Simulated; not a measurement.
According to DFT-PBEsol with PAW potentials, BaTiO3 in the tetragonal phase (P4mm; Ti on 1b, Ba on 1a, O on 1b, O on 2c) relaxes to a = 3.955 Å, c = 4.045 Å. Ba has 12 nearest neighbours from 2.77 Å (cuboctahedral). Against the elements it lies at -3.18 eV/atom, with no fitted shifts.

The Kohn–Sham gap is 1.85 eV (indirect). The valence maximum lies at A and the conduction minimum at Γ. HSE06 on the same cell gives 3.33 eV. Gap from PBEsol with spin–orbit coupling: 1.85 eV. The electron mass is 0.40, 0.40, 7.5 mₑ (principal values). The hole mass is 0.80, 0.80, 21 mₑ (principal values).

An equation-of-state fit gives a bulk modulus of 122 GPa. Perturbation theory gives ε∞ = 6.44 (xx = yy), 5.73 (zz). Born charges are Ti +6.60, Ba +2.79, O -3.24 to -2.91 e.

Measured, for comparison: gap (eV) 3.26 [optical gap; temperature not stated; as given in Jiangang He, Cesare Franchini, Journal of Physics Condensed Matter (2017), arXiv:1706.08159] against 1.85 (1.85 with spin–orbit coupling); HSE06 3.33. The calculation is for a static lattice.

The cell was relaxed with PBEsol under the symmetry of its start. No spin polarisation was allowed. The references are the lowest solids computed at this level, not always the standard phases (solids in place of the gases). Spin–orbit coupling is left out wherever it is not named.

Potentials: the later of the program's two PAW sets.
